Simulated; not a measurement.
# BH2− (triplet): one geometry, many settings at distance B1–H2 = 3.342 Å

What do other methods and options give for BH2− (triplet) at this geometry, and how long do they take?

Computed with an electronic-structure code, Gaussian basis. Level: the settings change from run to run.

16 further runs of the same task are left out: 3 for a known fault of the program, 13 that didn't finish.

## (1) The geometry

The geometry derives from a PBE0/def2-TZVPD stationary point (not a proven minimum). One bond is set to the value named and the two fragments are kept rigid.

3 atoms, charge -1, spin multiplicity 3.

Atoms are counted from 1 here; the program's logs count them from 0.

Bond lengths: B1–H3 1.209 Å.

As a file:

```xyz
3
BH2
B     0.0000   -0.1541    0.1512
H     0.0000    1.2861   -2.8645
H     0.0000    0.3670    1.2423
```

## (2) NEVPT4(SD)(2,4)/cc-pVDZ

The input, in.yaml:

```yaml
crystal:
  periodic: [false, false, false]
  atoms:
    - {symbol: B, position_ang: [0.000000, -0.154124, 0.151239]}
    - {symbol: H, position_ang: [0.000000, 1.286150, -2.864482]}
    - {symbol: H, position_ang: [0.000000, 0.366960, 1.242312]}
basis:
  gaussian: {orbitals: cc-pVDZ}
total_charge: -1
magnetization: {spin_polarized: false, initial_magnetization: 2}
correlation: {method: fic_nevpt4_sd, electrons: valence, active_space: {window: {electrons: 2, orbitals: 4}}}
accuracy: high
```

Run with:

```
> dft run in.yaml --threads 1 --pin off --events-out ev --progress --plain --max-ram 2393MiB
```

Standard output:

```text
Functional definition: HF
  name "HF"
  cite "Fock, Z. Phys. 61, 126 (1930) doi:10.1007/BF01340294"
  parent pbe
  exchange = exact_x
  correlation = 0
428 factors; integrals over basis functions are off by at most 3.0e-9 eV
mean field evaluation 1: about -693.0911 eV, gradient 1.5e1 eV
mean field evaluation 2: about -693.0925 eV, gradient 1.5e1 eV
mean field evaluation 4: about -695.7338 eV, gradient 4.4e0 eV
mean field evaluation 8: about -696.2255 eV, gradient 1.4e0 eV
mean field evaluation 16: about -696.2455 eV, gradient 3.0e-8 eV
mean field evaluation 32: about -695.6387 eV, gradient 6.9e-1 eV
mean field evaluation 64: about -695.6890 eV, gradient 3.9e-1 eV
mean field evaluation 96: about -696.1901 eV, gradient 3.1e-5 eV
mean field evaluation 128: about -696.2451 eV, gradient 1.3e-1 eV
mean field -696.24547383 eV, -25.5865492311 hartree, gradient 3.5e-8 eV, S^2 2.000000; 13 other end points of the search recorded, 0 dependent functions left out
reference -696.24547383 eV, -25.5865492311 hartree; 5, 3 occupied and 19, 21 virtual orbitals, 428 factors
state -696.24886529 eV, -25.5866738651 hartree
state -696.24886529 eV, -25.5866738651 hartree; corrected -698.88584921 eV, -25.6835812367 hartree
state -696.21150037 eV, -25.5853007296 hartree
state -696.21150037 eV, -25.5853007296 hartree; corrected -698.55267513 eV, -25.6713373148 hartree
state -696.24886529 eV, -25.5866738651 hartree; corrected -698.88584921 eV, -25.6835812367 hartree
WARN: 2 active orbitals are nearly empty or full. The corrections depend on them more than the energy does, and are more stable in an active space without them
Total energy: -698.88584921 eV, -25.6835812367 hartree
```

It took 1.6 s on 1 thread of Arm Neoverse V2, shared host.

From the report: 8 determinants; active occupations 1.00, 1.00, 0.00, 0.00. The report marks this result as in doubt.

## (3) CCSD on ROHF/def2-SVPD

The input, in.yaml:

```yaml
crystal:
  periodic: [false, false, false]
  atoms:
    - {symbol: B, position_ang: [0.000000, -0.154124, 0.151239]}
    - {symbol: H, position_ang: [0.000000, 1.286150, -2.864482]}
    - {symbol: H, position_ang: [0.000000, 0.366960, 1.242312]}
basis:
  gaussian: {orbitals: def2-SVPD}
total_charge: -1
magnetization: {spin_polarized: false, initial_magnetization: 2}
correlation: {method: ccsd, electrons: all, diis_vectors: 4}
```

Launched as before.

Standard output, shortened:

```text
Functional definition: HF
  name "HF"
  cite "Fock, Z. Phys. 61, 126 (1930) doi:10.1007/BF01340294"
  parent pbe
[...]
359 factors; integrals over basis functions are off by at most 8.5e-4 eV
[...]
mean field -695.86013473 eV, -25.5723882805 hartree, gradient 2.7e-6 eV, S^2 2.000000; 16 other end points of the search recorded, 0 dependent functions left out
[...]
determinant -695.86013473 eV, -25.5723882805 hartree, with singles and doubles -698.78078363 eV, -25.6797201478 hartree
determinant -695.83823801 eV, -25.5715835906 hartree, with singles and doubles -698.73325565 eV, -25.6779735269 hartree
determinant -695.72358758 eV, -25.5673702654 hartree, with singles and doubles -698.68818974 eV, -25.6763173849 hartree
determinant -695.43456992 eV, -25.5567490620 hartree, with singles and doubles -698.81823803 eV, -25.6810965717 hartree
[...]
determinant -695.83823801 eV, -25.5715835906 hartree, with singles and doubles -698.74524574 eV, -25.6784141545 hartree
determinant -695.72358758 eV, -25.5673702654 hartree, with singles and doubles -698.77118305 eV, -25.6793673328 hartree
determinant -695.43456992 eV, -25.5567490620 hartree, with singles and doubles -698.84118422 eV, -25.6819398285 hartree
determinant -695.34528465 eV, -25.5534678889 hartree, with singles and doubles -698.69066735 eV, -25.6764084356 hartree
determinant -695.72358758 eV, -25.5673702654 hartree, with singles and doubles -698.69313307 eV, -25.6764990490 hartree
determinant -695.72358758 eV, -25.5673702654 hartree, with singles and doubles -698.77118317 eV, -25.6793673372 hartree
unrestricted determinant -696.16834459 eV, -25.5837147839 hartree, S^2 2.9125
reference -695.86013473 eV, -25.5723882805 hartree; 5, 3 occupied and 31, 33 virtual orbitals, 359 factors
second order -2.14503903 eV of doubles, -0.07852548 eV of singles
cycle   1  -2.98018123 eV  change    2.3e-6 eV  update   4.5e-6
Total energy: -698.84031597 eV, -25.6819079207 hartree
```

Wall time 4.5 s (1 thread of Arm Neoverse V2, shared host).

From the report: correlation -2.9802 eV; T1 0.085; largest double amplitude 0.12.

## (4) MP2 on ROHF/def2-SVPD

in.yaml, as its differences from that of step 3:

```diff
@@ -10,2 +10,2 @@
 magnetization: {spin_polarized: false, initial_magnetization: 2}
-correlation: {method: ccsd, electrons: all, diis_vectors: 4}
+correlation: {method: mp2, electrons: all}
```

The command is unchanged.

Standard output, shortened:

```text
Functional definition: HF
  name "HF"
  cite "Fock, Z. Phys. 61, 126 (1930) doi:10.1007/BF01340294"
  parent pbe
[...]
359 factors; integrals over basis functions are off by at most 8.5e-4 eV
[...]
mean field -695.86013473 eV, -25.5723882805 hartree, gradient 2.7e-6 eV, S^2 2.000000; 13 other end points of the search recorded, 0 dependent functions left out
[...]
unrestricted determinant -696.16834459 eV, -25.5837147839 hartree, S^2 2.9125
reference -695.86013473 eV, -25.5723882805 hartree; 5, 3 occupied and 31, 33 virtual orbitals, 359 factors
second order -2.14503903 eV of doubles, -0.07852548 eV of singles
Total energy: -698.08369924 eV, -25.6541027690 hartree
```

Run time: 0.6 s. Hardware: 1 thread of Arm Neoverse V2, shared host.

## (5) CCSDT(Q) on UHF/cc-pVDZ

The input, in.yaml:

```yaml
crystal:
  periodic: [false, false, false]
  atoms:
    - {symbol: B, position_ang: [0.000000, -0.154124, 0.151239]}
    - {symbol: H, position_ang: [0.000000, 1.286150, -2.864482]}
    - {symbol: H, position_ang: [0.000000, 0.366960, 1.242312]}
basis:
  gaussian: {orbitals: cc-pVDZ}
total_charge: -1
magnetization: {spin_polarized: true, initial_magnetization: 2}
correlation: {method: ccsdt_q, electrons: valence}
```

The command is unchanged.

Standard output, shortened:

```text
Functional definition: HF
  name "HF"
  cite "Fock, Z. Phys. 61, 126 (1930) doi:10.1007/BF01340294"
  parent pbe
[...]
393 factors; integrals over basis functions are off by at most 1.7e-7 eV
[...]
mean field -696.65321492 eV, -25.6015334398 hartree, gradient 2.3e-6 eV, S^2 2.903161; 14 other end points of the search recorded, 0 dependent functions left out
determinant -696.65321492 eV, -25.6015334398 hartree, with singles and doubles -698.67191114 eV, -25.6757191575 hartree
determinant -696.53998170 eV, -25.5973721958 hartree, with singles and doubles -698.98057386 eV, -25.6870623032 hartree
determinant -696.35218230 eV, -25.5904706949 hartree, with singles and doubles -698.81742222 eV, -25.6810665913 hartree
determinant -696.34159137 eV, -25.5900814854 hartree, with singles and doubles -698.94652130 eV, -25.6858108948 hartree
[...]
determinant -696.35218230 eV, -25.5904706949 hartree, with singles and doubles -698.85636058 eV, -25.6824975496 hartree
determinant -696.34159137 eV, -25.5900814854 hartree, with singles and doubles -699.00534539 eV, -25.6879726404 hartree
determinant -696.29378023 eV, -25.5883244585 hartree, with singles and doubles -698.87197243 eV, -25.6830712743 hartree
determinant -696.16853852 eV, -25.5837219105 hartree, with singles and doubles -698.87027541 eV, -25.6830089099 hartree
[...]
1 core orbitals not correlated: weight in the atoms' cores, before any rotation towards them, 1.000 or more for the frozen orbitals, at most 0.000 for the correlated occupied ones
reference -696.53998170 eV, -25.5973721958 hartree; 4, 2 occupied and 19, 21 virtual orbitals, 393 factors
second order -1.74695021 eV of doubles, -0.00000000 eV of singles
cycle   1  -2.14565176 eV  change   -4.0e-1 eV  update   6.2e-2
[...]
cycle   7  -2.58675642 eV  change    2.2e-7 eV  update   1.3e-7
perturbative correction -0.00457806 eV, -0.0001682406 hartree
Total energy: -699.13131618 eV, -25.6926019815 hartree
```

Run time: 7 s. Hardware: 1 thread of Arm Neoverse V2, shared host.

From the report: ⟨S²⟩ of the determinant 2.376 (pure triplet: 2.00); correlation -2.5913 eV; T1 0.089; largest double amplitude 0.29.

## (6) The runs in one table

 † marks a result that the program doubts.

```
                    level  correlated  functions  energy (eV)   time
NEVPT4(SD)(2,4)/cc-pVDZ †     valence         24    -698.8858  1.6 s
   CCSD on ROHF/def2-SVPD         all         36    -698.8403  4.5 s
    MP2 on ROHF/def2-SVPD         all         36    -698.0837  0.6 s
  CCSDT(Q) on UHF/cc-pVDZ     valence         24    -699.1313    7 s
```

## (7) What came out

| quantity | value |
| --- | --- |
| runs | 4 |
| quickest | MP2 on ROHF/def2-SVPD, 0.6 s |
| slowest | CCSDT(Q) on UHF/cc-pVDZ, 7 s |

Total energies in different bases, with other cores or another treatment of relativity can't be set against each other. CCSDT(Q) on UHF/cc-pVDZ took 12 times as long as MP2 on ROHF/def2-SVPD; the jobs differ in more than the method.
